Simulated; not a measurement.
Rock-salt TiC, treated with BLYP (plane waves, PAW).

Settings: plane-wave cutoff 520 eV, 26×26×26 k mesh, Fermi–Dirac smearing 0.054 eV (set by the program), no spin polarisation, scalar-relativistic PAW data made under PBE.

Computed at the level's own relaxed cell.

Elastic tensor (GPa, Voigt notation, ions relaxed):

```
  452.9   121.1   121.1     0.0     0.0     0.0
  121.1   452.9   121.1     0.0     0.0     0.0
  121.1   121.1   452.9     0.0     0.0     0.0
    0.0     0.0     0.0   166.9     0.0     0.0
    0.0     0.0     0.0     0.0   166.9     0.0
    0.0     0.0     0.0     0.0     0.0   166.9
```

Q: Work out the Voigt, Reuss and Hill averages of the bulk and shear moduli, Young's modulus and Poisson's ratio from the printed constants.

A: K_V = [C11 + C22 + C33 + 2(C12 + C13 + C23)]/9 = [1358.7 + 2 × 363.3]/9 = 231.7 GPa. G_V = [1358.7 − 363.3 + 3 × 500.7]/15 = 166.5 GPa. From the compliances S = C⁻¹, K_R = 231.7 and G_R = 166.5 GPa. Hill means: K = 231.7, G = 166.5 GPa. E = 9KG/(3K + G) = 403 GPa, ν = (3K − 2G)/(6K + 2G) = 0.21, K/G = 1.39.

Measured, for comparison: elastic constant C11 500 GPa (temperature not stated, no zero-point or thermal correction, our sources range from 500 to 514; as tabulated in Jochym et al. (1999), arXiv:1301.6077); elastic constant C12 113 GPa (temperature not stated, no zero-point or thermal correction, our sources range from 106 to 113; as tabulated in Jochym et al. (1999), arXiv:1301.6077); elastic constant C44 175 GPa (temperature not stated, no zero-point or thermal correction; as tabulated in Jochym et al. (1999), arXiv:1301.6077). Computed (rounded) less measured: elastic constant C11 -9 % (-9 % to -12 % over the range), elastic constant C12 +7 % (+7 % to +14 % over the range), elastic constant C44 -5 %. A static lattice is as a rule a little smaller and stiffer than an uncorrected measurement, which would widen the misses in C11 and C44. For C12 the direction of this correction isn't settled, since C12 needn't follow the general stiffening.

The computed numbers hold no vibrational or temperature effects.
